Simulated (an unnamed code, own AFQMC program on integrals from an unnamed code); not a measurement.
# N₂ (triplet): quantum Monte Carlo beside coupled cluster at distance N1–N2 = 4.315 Å, 6-31G, part 2 of 3

unnamed code, Gaussian basis, and an in-house AFQMC program on its integrals; all values are calculated; 6-31G, frozen cores.

## 12. CCSDT(Q) on ROHF

in.yaml

```yaml
crystal:
  periodic: [false, false, false]
  atoms:
    - {symbol: N, position_ang: [0.000000, 0.000000, 0.000000]}
    - {symbol: N, position_ang: [0.000000, 0.000000, 4.315000]}
basis:
  gaussian: {orbitals: 6-31G}
magnetization: {spin_polarized: false, initial_magnetization: 2}
correlation: {method: ccsdt_q, electrons: outside_noble_gas}
```

Command:

```
dft run in.yaml --threads 1 --pin off --events-out ev --progress --plain --max-ram 24576MiB --backend cuda --devices 0, --max-vram 18GiB
```

The log of the run:

```text
Functional definition: HF
  name "HF"
  cite "Fock, Z. Phys. 61, 126 (1930) doi:10.1007/BF01340294"
  parent pbe
  exchange = exact_x
  correlation = 0
382 factors; integrals over basis functions are off by at most 2.0e-8 eV
mean field evaluation 1: about -2940.7093 eV, gradient 5.7e0 eV
mean field evaluation 2: about -2940.7093 eV, gradient 5.7e0 eV
mean field evaluation 4: about -2951.8307 eV, gradient 4.7e0 eV
mean field evaluation 8: about -2951.9958 eV, gradient 1.6e-1 eV
mean field evaluation 16: about -2951.9969 eV, gradient 5.7e-3 eV
mean field evaluation 32: about -2952.0012 eV, gradient 3.4e-5 eV
mean field evaluation 64: about -2951.9987 eV, gradient 2.0e-6 eV
mean field evaluation 96: about -2952.0118 eV, gradient 6.6e-3 eV
mean field evaluation 128: about -2951.9981 eV, gradient 7.1e-2 eV
mean field evaluation 160: about -2952.0124 eV, gradient 2.4e-3 eV
mean field evaluation 192: about -2952.0113 eV, gradient 1.4e-2 eV
mean field evaluation 224: about -2951.9867 eV, gradient 1.9e-7 eV
mean field evaluation 256: about -2951.9864 eV, gradient 8.3e-2 eV
mean field evaluation 288: about -2951.9975 eV, gradient 6.2e-2 eV
mean field evaluation 320: about -2951.9957 eV, gradient 8.3e-2 eV
mean field evaluation 352: about -2951.9869 eV, gradient 8.4e-2 eV
mean field evaluation 384: about -2952.0053 eV, gradient 3.4e-2 eV
mean field evaluation 416: about -2952.0039 eV, gradient 1.7e-2 eV
mean field evaluation 448: about -2952.0119 eV, gradient 5.0e-3 eV
mean field evaluation 480: about -2952.0120 eV, gradient 1.2e-2 eV
mean field evaluation 512: about -2952.0097 eV, gradient 4.8e-1 eV
mean field evaluation 544: about -2952.0010 eV, gradient 6.0e-3 eV
mean field evaluation 576: about -2952.0115 eV, gradient 9.7e-3 eV
mean field evaluation 608: about -2952.0013 eV, gradient 5.3e-2 eV
mean field evaluation 640: about -2952.0120 eV, gradient 2.8e-3 eV
mean field evaluation 672: about -2945.8262 eV, gradient 2.4e-1 eV
mean field evaluation 704: about -2951.9867 eV, gradient 2.1e-6 eV
mean field evaluation 736: about -2951.9997 eV, gradient 7.8e-3 eV
mean field evaluation 768: about -2951.9881 eV, gradient 6.1e-2 eV
mean field evaluation 800: about -2951.8658 eV, gradient 5.7e0 eV
mean field evaluation 832: about -2952.0012 eV, gradient 1.9e-4 eV
mean field evaluation 864: about -2952.0107 eV, gradient 1.3e-2 eV
mean field evaluation 896: about -2951.9867 eV, gradient 1.8e-2 eV
mean field evaluation 928: about -2951.9972 eV, gradient 1.3e-2 eV
mean field evaluation 960: about -2951.9851 eV, gradient 8.1e-1 eV
mean field evaluation 992: about -2945.9272 eV, gradient 1.7e-4 eV
mean field evaluation 1024: about -2945.8392 eV, gradient 4.1e-2 eV
mean field evaluation 1056: about -2945.7846 eV, gradient 5.2e-1 eV
mean field evaluation 1088: about -2945.7709 eV, gradient 1.3e-4 eV
mean field evaluation 1120: about -2951.9646 eV, gradient 1.6e0 eV
mean field evaluation 1152: about -2951.9857 eV, gradient 4.2e-1 eV
mean field evaluation 1184: about -2951.9864 eV, gradient 1.4e-1 eV
mean field evaluation 1216: about -2951.9968 eV, gradient 1.2e-1 eV
mean field evaluation 1248: about -2951.9867 eV, gradient 5.0e-2 eV
mean field evaluation 1280: about -2952.0010 eV, gradient 4.3e-2 eV
mean field evaluation 1312: about -2951.9985 eV, gradient 1.0e-1 eV
mean field evaluation 1344: about -2951.9995 eV, gradient 4.0e-2 eV
mean field evaluation 1376: about -2952.0011 eV, gradient 1.0e-1 eV
mean field evaluation 1408: about -2939.2708 eV, gradient 3.6e1 eV
mean field evaluation 1440: about -2951.8469 eV, gradient 6.0e0 eV
mean field evaluation 1472: about -2950.7248 eV, gradient 1.9e1 eV
mean field evaluation 1504: about -2951.9794 eV, gradient 2.1e0 eV
mean field evaluation 1536: about -2951.9876 eV, gradient 1.2e-2 eV
mean field evaluation 1568: about -2951.9859 eV, gradient 1.5e0 eV
mean field evaluation 1600: about -2951.9842 eV, gradient 1.5e0 eV
mean field evaluation 1632: about -2952.0113 eV, gradient 1.4e-1 eV
mean field evaluation 1664: about -2951.9867 eV, gradient 9.8e-2 eV
mean field evaluation 1696: about -2951.9983 eV, gradient 5.6e-1 eV
mean field evaluation 1728: about -2951.9064 eV, gradient 4.0e0 eV
mean field evaluation 1760: about -2952.0010 eV, gradient 2.3e-6 eV
mean field -2952.01193479 eV, -108.4844376580 hartree, gradient 1.3e-6 eV, S^2 2.000000; 41 other end points of the search recorded, 0 dependent functions left out
[... 10 lines left out ...]
determinant -2952.01193479 eV, -108.4844376580 hartree, with singles and doubles -2955.43492458 eV, -108.6102302126 hartree
determinant -2952.01065496 eV, -108.4843906250 hartree, with singles and doubles -2955.43395356 eV, -108.6101945281 hartree
determinant -2952.00958328 eV, -108.4843512415 hartree, with singles and doubles -2955.46477991 eV, -108.6113273758 hartree
determinant -2952.00116437 eV, -108.4840418524 hartree, with singles and doubles -2955.50961090 eV, -108.6129748841 hartree
determinant -2952.00101321 eV, -108.4840362973 hartree, with singles and doubles -2955.49695280 eV, -108.6125097075 hartree
determinant -2951.99972145 eV, -108.4839888262 hartree, with singles and doubles -2955.50066529 eV, -108.6126461392 hartree
determinant -2951.99870876 eV, -108.4839516104 hartree, with singles and doubles -2955.50170641 eV, -108.6126843997 hartree
determinant -2951.99859821 eV, -108.4839475478 hartree, with singles and doubles -2955.49671701 eV, -108.6125010423 hartree
determinant -2951.99750823 eV, -108.4839074915 hartree, with singles and doubles -2955.50463100 eV, -108.6127918763 hartree
determinant -2951.99698810 eV, -108.4838883774 hartree, with singles and doubles -2955.50047094 eV, -108.6126389970 hartree
determinant -2951.99601600 eV, -108.4838526531 hartree, with singles and doubles -2955.50942144 eV, -108.6129679218 hartree
determinant -2951.98813768 eV, -108.4835631304 hartree, with singles and doubles -2955.50660550 eV, -108.6128644379 hartree
determinant -2951.98760363 eV, -108.4835435044 hartree, with singles and doubles -2955.50613445 eV, -108.6128471272 hartree
determinant -2951.98668403 eV, -108.4835097096 hartree, with singles and doubles -2955.50664124 eV, -108.6128657510 hartree
determinant -2951.98646855 eV, -108.4835017909 hartree, with singles and doubles -2955.50607563 eV, -108.6128449654 hartree
determinant -2942.06819179 eV, -108.1190118427 hartree, with singles and doubles -2953.84156714 eV, -108.5516754068 hartree
determinant -2942.06819179 eV, -108.1190118427 hartree, with singles and doubles -2953.84156589 eV, -108.5516753608 hartree
determinant -2940.93505066 eV, -108.0773696743 hartree, with singles and doubles -2951.64846824 eV, -108.4710805085 hartree
determinant -2952.01193479 eV, -108.4844376580 hartree, with singles and doubles -2955.57035153 eV, -108.6152070613 hartree
determinant -2952.01065496 eV, -108.4843906250 hartree, with singles and doubles -2955.57017603 eV, -108.6152006115 hartree
determinant -2952.00958328 eV, -108.4843512415 hartree, with singles and doubles -2955.57003909 eV, -108.6151955794 hartree
determinant -2952.00116437 eV, -108.4840418524 hartree, with singles and doubles -2955.56867266 eV, -108.6151453638 hartree
determinant -2952.00101321 eV, -108.4840362973 hartree, with singles and doubles -2955.56917156 eV, -108.6151636983 hartree
determinant -2951.99972145 eV, -108.4839888262 hartree, with singles and doubles -2955.56863012 eV, -108.6151438004 hartree
determinant -2951.99870876 eV, -108.4839516104 hartree, with singles and doubles -2955.56880325 eV, -108.6151501629 hartree
determinant -2951.99859821 eV, -108.4839475478 hartree, with singles and doubles -2955.56889883 eV, -108.6151536753 hartree
determinant -2951.99750823 eV, -108.4839074915 hartree, with singles and doubles -2955.56824347 eV, -108.6151295915 hartree
determinant -2951.99698810 eV, -108.4838883774 hartree, with singles and doubles -2955.56821634 eV, -108.6151285943 hartree
determinant -2951.99601600 eV, -108.4838526531 hartree, with singles and doubles -2955.56806072 eV, -108.6151228756 hartree
determinant -2951.98813768 eV, -108.4835631304 hartree, with singles and doubles -2955.56768106 eV, -108.6151089233 hartree
determinant -2951.98760363 eV, -108.4835435044 hartree, with singles and doubles -2955.56747200 eV, -108.6151012404 hartree
determinant -2951.98668403 eV, -108.4835097096 hartree, with singles and doubles -2955.56762820 eV, -108.6151069808 hartree
determinant -2951.98646855 eV, -108.4835017909 hartree, with singles and doubles -2955.56754783 eV, -108.6151040271 hartree
determinant -2942.06819179 eV, -108.1190118427 hartree, with singles and doubles -2972.23075146 eV, -109.2274654659 hartree
determinant -2942.06819179 eV, -108.1190118427 hartree, with singles and doubles -2972.23075145 eV, -109.2274654653 hartree
determinant -2941.82715782 eV, -108.1101540077 hartree, with singles and doubles -2953.73938089 eV, -108.5479201314 hartree
determinant -2941.82715782 eV, -108.1101540077 hartree, with no singles and doubles
unrestricted determinant -2957.78958429 eV, -108.6967623608 hartree, S^2 4.0051
2 core orbitals not correlated: weight in the atoms' cores, before any rotation towards them, 1.000 or more for the frozen orbitals, at most 0.000 for the correlated occupied ones
[... 1 line left out ...]
second order -2.30946266 eV of doubles, -0.01340834 eV of singles
[... 353 lines left out ...]
the amplitudes didn't converge, or were refused; trying again from the screening CCSD amplitudes
[... 355 lines left out ...]
Error: not converged in 300 cycles: update norm 1.091e-4, energy change 1.322e-6 eV, smallest ratio of the change in the update to the step in singles and doubles: 1.6e-3
```

Run time: 69 s. Hardware: 1 × NVIDIA H100 80GB HBM3 with 1 thread of AMD EPYC 7R13 (Zen 3), shared host; peak host memory 1.5 GiB.

The run did not converge; it gives no energy for the table.

## 13. Phaseless AFQMC, CISD trial on ROHF

It reads the integrals that the CCSD(T) run on this determinant wrote.

Command:

```
afqmc ham --method phaseless --trial cisd --walkers 4000 --populations 20 --least-time 60 --time-step 0.005 --steps-per-block 50 --equilibration-blocks 40 --max-blocks 4000 --target-error 0.00038 --factor-cut 1e-05 --start spin_pure --seed 1698 --release-times 0.24,0.51,0.99,1.62,2.4 --release-step 0.03 --release-every 3 --taylor-order 6
```

The log of the run:

```text
orbitals 16  electrons 6 4  factors 67 of 264
reference energy -108.48443747 Eh
CCSD correlation -0.13076977 Eh in 115 cycles, weight of the determinant in the CISD state 0.6263
energy of the start -108.615210 Eh
 block  time / (1/Eh)  mean weight  energy / Eh
     1     0.250  1.0001  -108.613847
     2     0.500  0.9999  -108.614108
     3     0.750  1.0000  -108.614685
     4     1.000  0.9999  -108.615000
     5     1.250  0.9999  -108.615311
     6     1.500  0.9999  -108.615871
     7     1.750  1.0000  -108.616001
     8     2.000  0.9997  -108.616134
     9     2.250  0.9999  -108.616473
    10     2.500  0.9997  -108.616544
    13     3.250  0.9998  -108.616390
    17     4.250  0.9998  -108.616565
    21     5.250  0.9994  -108.617043
    25     6.250  1.0002  -108.617594
    29     7.250  0.9992  -108.618660
    33     8.250  1.0000  -108.619658
    37     9.250  1.0000  -108.618094
    41    10.250  1.0000  -108.618614
    45    11.250  0.9997  -108.618435
    49    12.250  0.9998  -108.619074
    53    13.250  0.9995  -108.622705
    57    14.250  1.0001  -108.619085
    61    15.250  0.9998  -108.620117
    65    16.250  0.9999  -108.617718
    69    17.250  1.0001  -108.619283
    73    18.250  1.0000  -108.618869
    77    19.250  0.9997  -108.618645
    81    20.250  0.9995  -108.620414
    85    21.250  1.0004  -108.620376
    89    22.250  1.0002  -108.618764
    93    23.250  0.9995  -108.619273
    97    24.250  0.9997  -108.619987
   101    25.250  0.9998  -108.619580
   105    26.250  1.0002  -108.625983
   109    27.250  1.0002  -108.619062
   113    28.250  0.9998  -108.620779
   117    29.250  1.0004  -108.621506
   121    30.250  0.9997  -108.619526
   125    31.250  0.9997  -108.619925
   129    32.250  0.9995  -108.617772
   133    33.250  0.9998  -108.619844
   137    34.250  1.0001  -108.620668
   141    35.250  0.9996  -108.622551
   145    36.250  1.0003  -108.622162
   149    37.250  1.0005  -108.620135
   153    38.250  1.0003  -108.620698
   157    39.250  0.9994  -108.624722
error from the spread of 20 populations
released: time / (1/Eh)  energy / Eh  error  mean overlap
  0.24  -108.620808  0.000173  1.0033
  0.51  -108.621237  0.000209  1.0047
  0.99  -108.622419  0.000364  1.0029
  1.62  -108.622561  0.000507  1.0078
  2.40  -108.624019  0.000682  1.0089
energy -108.620166 +/- 0.000204 Eh
```

Energy -2955.7053 ± 0.0056 eV. Caveats: constraint bias not in the error; above unrestricted; lower state; other roots.

## 14. Phaseless AFQMC, single-determinant trial on ROHF

It reads the integrals that the CCSD(T) run on this determinant wrote.

Command:

```
afqmc ham --method phaseless --trial hf --walkers 4000 --populations 20 --least-time 40 --time-step 0.005 --steps-per-block 20 --equilibration-blocks 160 --max-blocks 4000 --target-error 0.0019000000000000002 --factor-cut 1e-05 --start spin_pure --seed 4509 --taylor-order 6
```

The log of the run:

```text
orbitals 16  electrons 6 4  factors 67 of 264
reference energy -108.48443747 Eh
CCSD correlation -0.13076977 Eh in 115 cycles, weight of the determinant in the CISD state 0.6263
energy of the start -108.484441 Eh
 block  time / (1/Eh)  mean weight  energy / Eh
     1     0.100  1.0005  -108.506026
     2     0.200  1.0006  -108.523591
     3     0.300  1.0006  -108.537069
     4     0.400  1.0006  -108.548288
     5     0.500  1.0008  -108.557851
     6     0.600  1.0004  -108.565475
     7     0.700  1.0004  -108.570910
     8     0.800  1.0004  -108.575437
     9     0.900  1.0004  -108.578275
    10     1.000  1.0002  -108.579921
    13     1.300  0.9998  -108.587254
    19     1.900  1.0001  -108.596675
    25     2.500  0.9999  -108.601832
    31     3.100  1.0000  -108.604660
    37     3.700  0.9999  -108.602273
    43     4.300  0.9995  -108.603454
    49     4.900  0.9998  -108.601737
    55     5.500  1.0000  -108.601626
    61     6.100  0.9999  -108.606814
    67     6.700  1.0000  -108.610326
    73     7.300  0.9996  -108.610329
    79     7.900  1.0000  -108.608646
    85     8.500  0.9995  -108.609156
    91     9.100  0.9998  -108.604037
    97     9.700  0.9994  -108.612385
   103    10.300  0.9998  -108.615494
   109    10.900  1.0001  -108.613404
   115    11.500  1.0001  -108.611676
   121    12.100  1.0003  -108.611553
   127    12.700  0.9994  -108.609912
   133    13.300  0.9999  -108.613744
   139    13.900  0.9989  -108.615704
   145    14.500  1.0004  -108.618942
   151    15.100  0.9999  -108.611652
   157    15.700  1.0003  -108.617352
   163    16.300  0.9992  -108.616932
   169    16.900  1.0000  -108.616294
   175    17.500  0.9996  -108.616557
   181    18.100  0.9999  -108.616211
   187    18.700  0.9998  -108.615049
   193    19.300  1.0000  -108.612751
   199    19.900  0.9995  -108.622824
   205    20.500  0.9992  -108.615990
   211    21.100  1.0002  -108.610561
   217    21.700  0.9996  -108.617871
   223    22.300  0.9995  -108.612982
   229    22.900  0.9999  -108.621812
   235    23.500  1.0000  -108.614508
error from the spread of 20 populations
energy -108.614834 +/- 0.001101 Eh
```

Energy -2955.5602 ± 0.0300 eV. Caveats: constraint bias not in the error; above unrestricted; lower state; other roots.

## 15. Phaseless AFQMC, CISD trial on ROHF (settings varied)

It reads the integrals that the CCSD(T) run on this determinant wrote.

Command:

```
afqmc ham --method phaseless --trial cisd --walkers 160 --populations 1 --least-time 40 --time-step 0.04 --steps-per-block 10 --equilibration-blocks 15 --max-blocks 100 --target-error 0.00152 --factor-cut 1e-05 --start determinant --seed 5558 --taylor-order 4
```

The log of the run:

```text
orbitals 16  electrons 6 4  factors 67 of 264
reference energy -108.48443747 Eh
CCSD correlation -0.13076977 Eh in 115 cycles, weight of the determinant in the CISD state 0.6263
energy of the start -108.615209 Eh
 block  time / (1/Eh)  mean weight  energy / Eh
     1     0.400  0.9950  -108.613980
     2     0.800  0.9994  -108.615020
     3     1.200  0.9976  -108.616461
     4     1.600  0.9988  -108.615696
     5     2.000  0.9918  -108.617534
     6     2.400  0.9938  -108.617230
     7     2.800  0.9979  -108.617364
     8     3.200  0.9936  -108.613649
     9     3.600  0.9968  -108.613609
    10     4.000  0.9904  -108.613679
    11     4.400  0.9907  -108.611514
    13     5.200  0.9805  -108.614628
    15     6.000  0.9892  -108.620042
    17     6.800  0.9821  -108.622481
    19     7.600  0.9890  -108.622001
    21     8.400  1.0018  -108.623951
    23     9.200  0.9982  -108.617868
    25    10.000  0.9998  -108.623317
    27    10.800  0.9849  -108.622708
    29    11.600  0.9994  -108.624662
    31    12.400  0.9903  -108.624485
    33    13.200  1.0150  -108.627739
    35    14.000  1.0079  -108.617320
    37    14.800  0.9809  -108.625648
    39    15.600  0.9831  -108.627198
    41    16.400  0.9761  -108.616566
    43    17.200  0.9933  -108.609289
    45    18.000  0.9961  -108.615923
    47    18.800  1.0077  -108.624763
    49    19.600  1.0115  -108.616300
    51    20.400  1.0087  -108.618355
    53    21.200  0.9895  -108.622251
    55    22.000  1.0109  -108.620481
    57    22.800  0.9949  -108.614777
    59    23.600  1.0108  -108.615503
    61    24.400  1.0056  -108.621706
    63    25.200  0.9993  -108.613598
    65    26.000  1.0053  -108.623638
    67    26.800  1.0019  -108.615865
    69    27.600  1.0144  -108.617581
    71    28.400  0.9951  -108.614129
    73    29.200  0.9890  -108.630881
    75    30.000  0.9983  -108.617723
    77    30.800  0.9991  -108.619832
    79    31.600  0.9928  -108.627568
    81    32.400  1.0063  -108.618709
    83    33.200  0.9985  -108.607144
    85    34.000  0.9962  -108.617248
    87    34.800  0.9890  -108.625631
    89    35.600  0.9953  -108.618669
    91    36.400  0.9857  -108.628824
    93    37.200  1.0069  -108.625143
    95    38.000  1.0114  -108.626913
    97    38.800  1.0155  -108.615559
    99    39.600  0.9870  -108.619827
   101    40.400  1.0115  -108.624899
   103    41.200  0.9870  -108.629112
   105    42.000  0.9999  -108.625205
   107    42.800  0.9960  -108.620741
   109    43.600  0.9875  -108.629960
   111    44.400  1.0146  -108.623632
   113    45.200  1.0096  -108.614995
   115    46.000  1.0034  -108.617285
blocks merged  error / Eh  count
     1  0.000485  100
     2  0.000522  50
     4  0.000587  25
     8  0.000480  12
energy -108.621073 +/- 0.000587 Eh
```

Energy -2955.7300 ± 0.0160 eV. Caveats: constraint bias not in the error; above unrestricted; lower state; other roots.

## 16. Full CI

in.yaml

```yaml
hamiltonian:
  integrals:
    folder: ../ham
correlation: {method: fci}
```

Command:

```
dft run in.yaml --threads 1 --pin off --events-out ev --progress --plain --max-ram 24576MiB --backend cuda --devices 0, --max-vram 18GiB
```

The log of the run:

```text
Functional definition: HF
  name "HF"
  cite "Fock, Z. Phys. 61, 126 (1930) doi:10.1007/BF01340294"
  parent pbe
  exchange = exact_x
  correlation = 0
reference -2957.78957618 eV, -108.6967620628 hartree; 6, 4 occupied and 10, 12 virtual orbitals, 264 factors
state -2961.63654019 eV, -108.8381353826 hartree
Total energy: -2961.63654019 eV, -108.8381353826 hartree
```

It took 5.5 s on 1 × NVIDIA H100 80GB HBM3 with 1 thread of AMD EPYC 7R13 (Zen 3), shared host; peak host memory 1.5 GiB.

From the report: 14,574,560 determinants.

(Part 2 of 3 ends here.)
